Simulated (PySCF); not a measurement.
# Ethylenediamine (C2H8N2): NMR shifts and electronic excitations at several levels of theory

Aim: compute the NMR shifts and electronic excitations of Ethylenediamine (C2H8N2) (`NCCN`) at several levels, and see how far they spread and what each costs.

Programs: PySCF 2.14.0, with density-fitted response routines of our own. Each step states its level of theory. These are calculated values for one molecule in the gas phase, unless marked as measured. Atoms are numbered from 0 throughout.

**What was measured.**

NIST CCCBDB Release 22 (SRD 101), experimental dipoles reports, for the gas: dipole moment 1.99 D.

How close the calculation comes is told below.

## 1. Starting geometry

12 atoms, charge 0, multiplicity 1; geometry from: GFN2-xTB. The atoms were then displaced at random by about 0.01 Å, so the start is not that level's minimum.

Bonds of the start (Å): N0–C1 1.48, C1–C2 1.56, C2–N3 1.40, N0–H4 1.03, N0–H5 0.99, C1–H6 1.10, C1–H7 1.08, C2–H8 1.09, C2–H9 1.08, N3–H10 1.02, N3–H11 1.03.

## 2. Optimising the geometry at PBE0-D3(BJ)/def2-TZVP

What the job is given:

```
{"job": {"xc": "PBE0", "basis": "def2-TZVP", "d3": "d3bj", "grid": 2, "shake": 0.01, "kind": "geom"}, "charge": 0, "multiplicity": 1}
N      1.915670    -0.235670     0.084030
C      0.521960    -0.105310     0.549570
C     -0.547880     0.096720    -0.565590
N     -1.860870     0.213760    -0.085730
H      2.153060     0.620350    -0.442280
H      1.976840    -0.990040    -0.560590
H      0.493700     0.740780     1.249150
H      0.311370    -1.008420     1.105070
H     -0.297200     1.016460    -1.097480
H     -0.489540    -0.747030    -1.244300
H     -1.986870     0.994520     0.563440
H     -2.150550    -0.624390     0.435690
```

Started as:

```
$ OMP_NUM_THREADS=1 python probes_run.py task.json out
```

This one command runs all jobs of the session in turn.

The program printed:

```text
step   0  E = -190.36937355  max force = 0.040103
step   1  E = -190.37275663  max force = 0.010658
step   2  E = -190.37326526  max force = 0.001887
step   3  E = -190.37338888  max force = 0.001464
step   4  E = -190.37347882  max force = 0.001722
step   5  E = -190.37353628  max force = 0.001171
step   6  E = -190.37356187  max force = 0.000723
step   7  E = -190.37356946  max force = 0.000369
optimisation converged
```

Wall time 70 s (1 thread of Arm Neoverse V2, shared host); peak memory 0.78 GiB.

The steps of the relaxation:

```csv
step,energy from step 0 (eV),largest force component (eV/Å)
0,0.0000,2.0622
1,-0.0921,0.5481
2,-0.1059,0.0970
3,-0.1093,0.0753
4,-0.1117,0.0885
5,-0.1133,0.0602
6,-0.1140,0.0372
7,-0.1142,0.0190
```

Distances of close pairs at the start and the end, largest changes first:

```csv
bond,before (Å),after (Å),change (Å)
C2–N3,1.403,1.451,+0.048
C1–C2,1.559,1.527,-0.032
N0–C1,1.475,1.452,-0.023
N0–H4,1.033,1.013,-0.019
N0–H5,0.994,1.014,+0.019
N3–H11,1.029,1.013,-0.016
C1–H7,1.081,1.096,+0.015
C2–H9,1.084,1.096,+0.012
```

The next job starts from the end point, and lists it.

```csv
at the end point,value
point group (found at 0.08 Å tolerance),C2h
"rotational constants (GHz, main isotopes)","26.543, 3.778, 3.577"
dipole moment (D),0.01
```

## 3. Shielding tensors: PBE0/pcSseg-2

What the job is given:

```
{"job": {"kind": "nmr", "xc": "PBE0", "basis": "pcSseg-2"}, "charge": 0, "multiplicity": 1}
N      1.858563    -0.465494     0.036633
C      0.497441    -0.284283     0.508989
C     -0.491685     0.274077    -0.511525
N     -1.849684     0.465963    -0.037166
H      2.244876     0.416690    -0.277969
H      1.875951    -1.090722    -0.760893
H      0.522314     0.377942     1.382371
H      0.129656    -1.250623     0.873354
H     -0.116926     1.235267    -0.882863
H     -0.522839    -0.393039    -1.380985
H     -1.863579     1.096096     0.755860
H     -2.242601    -0.412190     0.280061
```

Level: GIAO PBE0/pcSseg-2 NMR shielding, non-relativistic, gas phase.

The program printed:

```text
coarse grid: 9256 points
cycle   1  E = -190.3214685813  dE =  2.535e-01  |g| = 4.492e-01  |ddm| = 2.105e+00
cycle   2  E = -190.3015919213  dE =  1.988e-02  |g| = 5.572e-01  |ddm| = 1.119e+00
cycle   3  E = -190.3689488871  dE = -6.736e-02  |g| = 4.257e-02  |ddm| = 6.377e-01
cycle   4  E = -190.3692314834  dE = -2.826e-04  |g| = 1.629e-02  |ddm| = 3.473e-02
cycle   5  E = -190.3692835757  dE = -5.209e-05  |g| = 5.636e-03  |ddm| = 1.338e-02
cycle   6  E = -190.3692908354  dE = -7.260e-06  |g| = 3.995e-04  |ddm| = 4.459e-03
final grid: 87376 points
cycle   7  E = -190.3723655507  dE = -8.441e-05  |g| = 8.093e-03  |ddm| = 5.264e-02
cycle   8  E = -190.3723591003  dE =  6.450e-06  |g| = 9.748e-03  |ddm| = 1.680e-02
cycle   9  E = -190.3723807857  dE = -2.169e-05  |g| = 4.222e-04  |ddm| = 8.422e-03
cycle  10  E = -190.3723808037  dE = -1.794e-08  |g| = 2.908e-04  |ddm| = 5.907e-04
cycle  11  E = -190.3723808213  dE = -1.764e-08  |g| = 3.906e-05  |ddm| = 1.844e-04
cycle  12  E = -190.3723808217  dE = -3.278e-10  |g| = 3.046e-06  |ddm| = 3.515e-05
converged SCF energy = -190.3723808217

GIAO shielding tensors (ppm)
atom      isotropic    diamagn.    paramagn.     s11        s22        s33       span
  0 N      230.034     314.963     -84.929    203.815    236.997    249.289     45.474
  1 C      129.528     242.307    -112.779     97.656    127.552    163.377     65.721
  2 C      129.542     242.267    -112.725     97.591    127.575    163.459     65.868
  3 N      230.261     314.999     -84.738    203.888    237.362    249.533     45.645
  4 H       31.136      32.028      -0.892     24.928     28.345     40.135     15.207
  5 H       31.141      31.997      -0.856     24.928     28.368     40.128     15.200
  6 H       29.133      31.672      -2.539     24.895     29.977     32.527      7.633
  7 H       29.107      31.641      -2.534     24.865     29.940     32.516      7.651
  8 H       29.121      31.658      -2.537     24.852     29.984     32.528      7.676
  9 H       29.113      31.658      -2.545     24.889     29.949     32.502      7.614
 10 H       31.152      32.042      -0.890     24.929     28.379     40.148     15.218
 11 H       31.125      32.018      -0.893     24.902     28.325     40.147     15.245
```

Run time: 21 s. Hardware: 1 thread of Arm Neoverse V2, shared host; peak memory 1.2 GiB.

The references, computed at this level on geometries of the same kind, shield at (ppm): ¹H TMS 31.52, ¹³C TMS 186.0, ¹⁵N NH3 263.8. Their shielding less the atom's gives the shift. The references are single molecules in the gas phase, so shifts against H2O, NH3, PH3, H3PO4 or CFCl3 are not on the usual liquid scales and can be off by tens of ppm. Atoms listed in one row are averaged.

```csv
atoms,environment,σ (ppm),δ (ppm)
"C1, C2",sp3 CH2 bonded to N,129.5,56.5
"H6, H7, H8, H9",hydrogen on an sp3 CH2 bonded to N,29.12,2.40
"H4, H5, H10, H11",hydrogen on an amine nitrogen,31.14,0.38
"N0, N3",amine nitrogen,230.1,33.6
```

Charges from the same density, by scheme (e):

```csv
atoms,Mulliken,IAO,Hirshfeld,ESP fit
"N0, N3",-0.34,-0.60,-0.24,-0.89
"C1, C2",0.09,-0.17,-0.05,0.30
```

Mayer bond orders: N0–C1 0.97, C1–C2 0.97, C2–N3 0.97.

## 4. Excited states and response: PBE0/aug-cc-pVTZ

Same as in step 3 but for these lines:

```diff
@@ -1,2 +1,2 @@
-{"job": {"kind": "nmr", "xc": "PBE0", "basis": "pcSseg-2"}, "charge": 0, "multiplicity": 1}
+{"job": {"kind": "uv", "xc": "PBE0", "basis": "aug-cc-pVTZ", "ip": false, "dynamic": true}, "charge": 0, "multiplicity": 1}
 N      1.858563    -0.465494     0.036633
```

Level: TDDFT PBE0/aug-cc-pVTZ, vertical, gas phase, core orbitals frozen in the response.

The program printed:

```text
coarse grid: 9256 points
cycle   1  E = -190.3289329810  dE =  2.554e-01  |g| = 4.409e-01  |ddm| = 6.829e+00
cycle   2  E = -190.3071064452  dE =  2.183e-02  |g| = 5.634e-01  |ddm| = 1.576e+00
cycle   3  E = -190.3756033878  dE = -6.850e-02  |g| = 4.026e-02  |ddm| = 8.166e-01
cycle   4  E = -190.3758529337  dE = -2.495e-04  |g| = 1.749e-02  |ddm| = 8.749e-02
cycle   5  E = -190.3759131363  dE = -6.020e-05  |g| = 5.477e-03  |ddm| = 3.456e-02
cycle   6  E = -190.3759200295  dE = -6.893e-06  |g| = 4.333e-04  |ddm| = 8.624e-03
final grid: 87376 points
cycle   7  E = -190.3691134990  dE = -8.675e-05  |g| = 8.651e-03  |ddm| = 4.191e-01
cycle   8  E = -190.3691059687  dE =  7.530e-06  |g| = 1.039e-02  |ddm| = 3.308e-02
cycle   9  E = -190.3691303491  dE = -2.438e-05  |g| = 4.940e-04  |ddm| = 1.616e-02
cycle  10  E = -190.3691303761  dE = -2.699e-08  |g| = 3.238e-04  |ddm| = 1.184e-03
cycle  11  E = -190.3691303979  dE = -2.182e-08  |g| = 4.363e-05  |ddm| = 5.270e-04
cycle  12  E = -190.3691303983  dE = -4.213e-10  |g| = 3.725e-06  |ddm| = 8.216e-05
converged SCF energy = -190.3691303983

Static polarisability (au): isotropic 47.636, principal 42.316 46.175 54.418

Singlet excitations
state   eV       nm        f      main configurations
  1   5.2585    235.8   0.00000   H->L 0.96
  2   5.4835    226.1   0.04996   H->L+1 0.94
  3   5.8563    211.7   0.01022   H->L+2 0.97
  4   6.1073    203.0   0.02085   H->L+3 0.92
  5   6.5506    189.3   0.00000   H->L+4 0.75, H-1->L+1 0.22
  6   6.6876    185.4   0.01533   H-1->L 0.89
  7   6.6919    185.3   0.00025   H->L+5 0.84, H-1->L+2 0.10
  8   6.9168    179.3   0.00000   H-1->L+1 0.64, H->L+4 0.18, H->L+7 0.13
  9   6.9310    178.9   0.00000   H->L+6 0.89
 10   7.0993    174.6   0.00000   H->L+7 0.85, H-1->L+1 0.08

Triplet excitations (Tamm-Dancoff, eV): 5.1261 5.2823 5.7882 6.0249
```

Run time: 51 s. Hardware: 1 thread of Arm Neoverse V2, shared host; peak memory 1.1 GiB.

Frontier orbitals and where they lie:

```csv
orbital,eV,atoms
HOMO−3,-10.58,"C1 22 %, C2 22 %, N0 12 %"
HOMO−2,-9.47,"C1 26 %, C2 26 %, H9 8 %"
HOMO−1,-7.81,"N0 33 %, N3 32 %, C1 6 %"
HOMO,-6.49,"N3 29 %, N0 29 %, C2 11 %"
LUMO,-0.16,"H11 12 %, H10 12 %, H4 12 %"
LUMO+1,0.05,"H5 15 %, H11 15 %, H4 15 %"
LUMO+2,0.33,"C2 17 %, C1 17 %, H9 7 %"
```

With each of the 10 states as a Gaussian band of 0.4 eV half-width at 1/e, the curve within the window shown has maxima at 224 nm (ε 2,300) L/(mol cm). Beyond the last state computed it falls off for lack of states. The curve at chosen wavelengths:

| nm | ε (L/mol/cm) |
| --- | --- |
| 168 | 27 |
| 172 | 103 |
| 176 | 265 |
| 180 | 486 |
| 184 | 678 |
| 188 | 794 |
| 192 | 882 |
| 195 | 976 |
| 199 | 1152 |
| 203 | 1355 |
| 207 | 1560 |
| 211 | 1775 |
| 215 | 2006 |
| 219 | 2213 |
| 223 | 2317 |
| 227 | 2254 |
| 231 | 2015 |
| 235 | 1651 |
| 239 | 1244 |
| 242 | 955 |
| 246 | 629 |
| 250 | 388 |
| 254 | 225 |
| 258 | 123 |
| 262 | 64 |
| 266 | 32 |

Ground-state properties from the same run:

```csv
property,computed,measured
dipole moment (D),0.01,1.99
polarisability (Å³),7.06,–
HOMO–LUMO gap (eV),6.33,–
−ε(HOMO) (eV),6.49,–
C6 with itself (au),981,–
```

Measured: gas; NIST CCCBDB Release 22 (SRD 101), experimental dipoles.

## 5. TDDFT and polarisability: CAM-B3LYP/aug-cc-pVTZ

Same as in step 4 but for these lines:

```diff
@@ -1,2 +1,2 @@
-{"job": {"kind": "uv", "xc": "PBE0", "basis": "aug-cc-pVTZ", "ip": false, "dynamic": true}, "charge": 0, "multiplicity": 1}
+{"job": {"kind": "uv", "xc": "CAM-B3LYP", "basis": "aug-cc-pVTZ", "ip": false, "dynamic": false}, "charge": 0, "multiplicity": 1}
 N      1.858563    -0.465494     0.036633
```

Level: TDDFT CAM-B3LYP/aug-cc-pVTZ, vertical, gas phase, core orbitals frozen in the response.

The program printed:

```text
coarse grid: 9256 points
cycle   1  E = -190.4592261588  dE =  3.279e-01  |g| = 4.213e-01  |ddm| = 7.019e+00
cycle   2  E = -190.4646626305  dE = -5.436e-03  |g| = 4.333e-01  |ddm| = 1.341e+00
cycle   3  E = -190.5010242011  dE = -3.636e-02  |g| = 3.918e-02  |ddm| = 5.950e-01
cycle   4  E = -190.5013041467  dE = -2.799e-04  |g| = 1.222e-02  |ddm| = 8.676e-02
cycle   5  E = -190.5013340404  dE = -2.989e-05  |g| = 5.075e-03  |ddm| = 3.004e-02
cycle   6  E = -190.5013404510  dE = -6.411e-06  |g| = 6.376e-04  |ddm| = 8.780e-03
final grid: 87376 points
cycle   7  E = -190.5005559187  dE = -6.108e-05  |g| = 4.711e-03  |ddm| = 3.383e-01
cycle   8  E = -190.5005565448  dE = -6.261e-07  |g| = 4.456e-03  |ddm| = 2.523e-02
cycle   9  E = -190.5005607969  dE = -4.252e-06  |g| = 3.018e-04  |ddm| = 7.208e-03
cycle  10  E = -190.5005608090  dE = -1.212e-08  |g| = 2.145e-04  |ddm| = 1.203e-03
cycle  11  E = -190.5005608183  dE = -9.349e-09  |g| = 2.406e-05  |ddm| = 3.890e-04
cycle  12  E = -190.5005608185  dE = -1.995e-10  |g| = 4.314e-06  |ddm| = 8.113e-05
converged SCF energy = -190.5005608185

Static polarisability (au): isotropic 47.165, principal 42.266 45.648 53.582

Singlet excitations
state   eV       nm        f      main configurations
  1   5.4926    225.7   0.00000   H->L 0.84
  2   5.7008    217.5   0.05777   H->L+1 0.72, H-1->L 0.10, H->L+9 0.09
  3   6.1583    201.3   0.00979   H->L+2 0.88
  4   6.4263    192.9   0.02328   H->L+3 0.73, H->L+1 0.11
  5   6.7609    183.4   0.00000   H->L+4 0.61, H-1->L+1 0.26
  6   6.9051    179.6   0.00000   H->L+5 0.60, H-1->L+2 0.23
  7   7.1998    172.2   0.00698   H-1->L 0.69, H->L+3 0.14
  8   7.3124    169.6   0.00000   H->L+6 0.74, H->L+5 0.15
  9   7.3455    168.8   0.00000   H->L+7 0.68, H-1->L+1 0.13
 10   7.5713    163.8   0.00000   H-1->L+1 0.24, H->L+4 0.20, H->L+10 0.18

Triplet excitations (Tamm-Dancoff, eV): 5.3531 5.4867 6.1004 6.3658
```

Run time: 48 s. Hardware: 1 thread of Arm Neoverse V2, shared host; peak memory 1.4 GiB.

This run: HOMO -7.96 eV, LUMO 0.20 eV; lowest singlet 5.49 eV.

## 6. TDDFT and polarisability: wB97X-D/aug-cc-pVTZ

Same as in step 5 but for these lines:

```diff
@@ -1,2 +1,2 @@
-{"job": {"kind": "uv", "xc": "CAM-B3LYP", "basis": "aug-cc-pVTZ", "ip": false, "dynamic": false}, "charge": 0, "multiplicity": 1}
+{"job": {"kind": "uv", "xc": "wB97X-D", "basis": "aug-cc-pVTZ", "ip": true, "dynamic": false}, "charge": 0, "multiplicity": 1}
 N      1.858563    -0.465494     0.036633
```

Method: TDDFT wB97X-D/aug-cc-pVTZ, vertical, gas phase, core orbitals frozen in the response.

The program printed:

```text
coarse grid: 9256 points
cycle   1  E = -190.4972040124  dE =  3.457e-01  |g| = 4.090e-01  |ddm| = 7.281e+00
cycle   2  E = -190.5125151624  dE = -1.531e-02  |g| = 3.720e-01  |ddm| = 1.663e+00
cycle   3  E = -190.5382476136  dE = -2.573e-02  |g| = 3.611e-02  |ddm| = 5.502e-01
cycle   4  E = -190.5385489387  dE = -3.013e-04  |g| = 1.161e-02  |ddm| = 1.141e-01
cycle   5  E = -190.5385860046  dE = -3.707e-05  |g| = 4.624e-03  |ddm| = 5.756e-02
cycle   6  E = -190.5385926350  dE = -6.630e-06  |g| = 9.982e-04  |ddm| = 1.509e-02
final grid: 87376 points
cycle   7  E = -190.5341956937  dE = -1.745e-04  |g| = 7.336e-03  |ddm| = 5.012e-01
cycle   8  E = -190.5341995077  dE = -3.814e-06  |g| = 6.517e-03  |ddm| = 4.568e-02
cycle   9  E = -190.5342076049  dE = -8.097e-06  |g| = 5.801e-04  |ddm| = 1.057e-02
cycle  10  E = -190.5342077135  dE = -1.087e-07  |g| = 3.367e-04  |ddm| = 4.313e-03
cycle  11  E = -190.5342077467  dE = -3.322e-08  |g| = 7.140e-05  |ddm| = 9.422e-04
cycle  12  E = -190.5342077509  dE = -4.110e-09  |g| = 1.888e-05  |ddm| = 5.627e-04
cycle  13  E = -190.5342077513  dE = -4.036e-10  |g| = 3.971e-06  |ddm| = 1.684e-04
converged SCF energy = -190.5342077513

Static polarisability (au): isotropic 47.265, principal 42.257 45.874 53.664

Singlet excitations
state   eV       nm        f      main configurations
  1   5.6259    220.4   0.00001   H->L 0.78, H->L+12 0.08
  2   5.8132    213.3   0.06304   H->L+1 0.62, H->L+9 0.16, H-1->L 0.11
  3   6.2417    198.6   0.00901   H->L+2 0.84, H->L+13 0.11
  4   6.4855    191.2   0.02421   H->L+3 0.67, H->L+1 0.14
  5   6.8388    181.3   0.00000   H->L+5 0.61, H-1->L+1 0.22, H->L+17 0.08
  6   6.9347    178.8   0.00000   H->L+4 0.60, H-1->L+2 0.21
  7   7.3122    169.6   0.00000   H->L+6 0.76, H->L+4 0.14
  8   7.4078    167.4   0.00775   H-1->L 0.57, H->L+3 0.14
  9   7.4472    166.5   0.00000   H->L+8 0.70, H->L 0.08
 10   7.6318    162.5   0.00000   H->L+10 0.45, H-1->L+3 0.39

Triplet excitations (Tamm-Dancoff, eV): 5.5116 5.6524 6.1700 6.3940
Vertical ionisation energy (delta-SCF) = 8.8191 eV
```

Run time: 88 s. Hardware: 1 thread of Arm Neoverse V2, shared host; peak memory 1.6 GiB.

This run: HOMO -8.40 eV, LUMO 0.85 eV; lowest singlet 5.63 eV.

## 7. Run by run: electronic excitations

Excitations and ground-state properties, with basis size and wall time:

```csv
run,lowest singlet (eV),brightest (eV),f,gap (eV),α (Å³),μ (D),functions,time
PBE0/aug-cc-pVTZ,5.26,5.48,0.050,6.33,7.06,0.01,368,51 s
CAM-B3LYP/aug-cc-pVTZ,5.49,5.70,0.058,8.16,6.99,0.01,368,48 s
wB97X-D/aug-cc-pVTZ,5.63,5.81,0.063,9.24,7.00,0.01,368,88 s
```

Measured dipole: 1.99 D (gas; NIST CCCBDB Release 22 (SRD 101), experimental dipoles).

## 8. Summary of results

| quantity | value |
| --- | --- |
| point group | C2h |
| rotational constants (main isotopes) | 26.54, 3.78, 3.58 GHz |
| ¹³C shifts against TMS (PBE0/pcSseg-2, means over atoms taken as alike) | 56.5 ppm |
| ¹H shifts against TMS (PBE0/pcSseg-2, means over atoms taken as alike) | 2.40, 0.38 ppm |
| ¹⁵N shifts against NH3 (PBE0/pcSseg-2, means over atoms taken as alike) | 33.6 ppm |
| lowest singlet (PBE0/aug-cc-pVTZ) | 5.26 eV (236 nm), f = 0.000 |
| brightest single state of those computed | state 2, 5.48 eV, f = 0.050 |
| lowest triplet | 5.13 eV |
| range of the lowest singlet | 5.26 to 5.63 eV |

In words: Single values in the summary come from the first run of each kind that ended normally (PBE0/pcSseg-2; PBE0/aug-cc-pVTZ), which need not be the best level. Over 7 steps the energy fell by 0.114 eV; of the close pairs, C2–N3 changed most, 1.403 to 1.451 Å. No frequency check was run at this level, so the end point may be a saddle. The most deshielded hydrogen is H6, H7, H8, H9 (mean) (hydrogen on an sp3 CH2 bonded to N), at 2.40 ppm: its carbon carries N, hence the downfield position. At PBE0/pcSseg-2: The widest tensor belongs to C1, C2: span 66 ppm, with a paramagnetic part of -113 ppm. The lowest singlet, at 5.26 eV, is HOMO→LUMO 0.96 and is dark; of the 10 states computed, the strongest absorption comes from state 2 at 5.48 eV. The lowest triplet lies 0.13 eV below the lowest singlet (triplets in Tamm-Dancoff, singlets in full TDDFT). The dipole moment, 0.01 D, compares with 1.99 D measured; this conformer has none by symmetry, and the measured value comes from others. The lowest singlet runs from 5.26 eV (PBE0/aug-cc-pVTZ) to 5.63 eV (wB97X-D/aug-cc-pVTZ), while the orbital gap spans 6.33 to 9.24 eV: the excitation energy moves far less from run to run than the orbital gap does. The lowest state need not be the same one in every run.
